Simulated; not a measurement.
System: chalcopyrite ZnGeP2. Method: r²SCAN (PAW).

Run with plane-wave cutoff 560 eV, 10×10×10 k mesh, Fermi–Dirac smearing 0.01 eV, scalar-relativistic PAW data made under PBE.

Properties against volume (c/a stays at 1.971):

Shape and atoms are relaxed at each volume.

```tsv
V (Å³/atom)	P (GPa)	direct gap at Γ (eV)	smallest gap on the k mesh (eV)
19.100	3.78	1.536	1.393
19.498	1.78	1.583	1.424
19.896	0.00	1.624	1.452
20.294	-1.60	1.668	1.477
20.692	-3.03	1.565	1.448
```

The fundamental gap (1.43 eV at the equilibrium volume, with added k points) lies elsewhere than Γ–Γ.

Measured, for comparison: band gap 2.05 eV (temperature not stated, not corrected to a static lattice, pseudodirect, our sources range from 1.80 to 2.20; as tabulated in Rashkeev et al. (1999), arXiv:cond-mat/9809378).

Note: the bulk modulus comes from volumes at which shape and atoms were relaxed.

Spin–orbit coupling is not included.
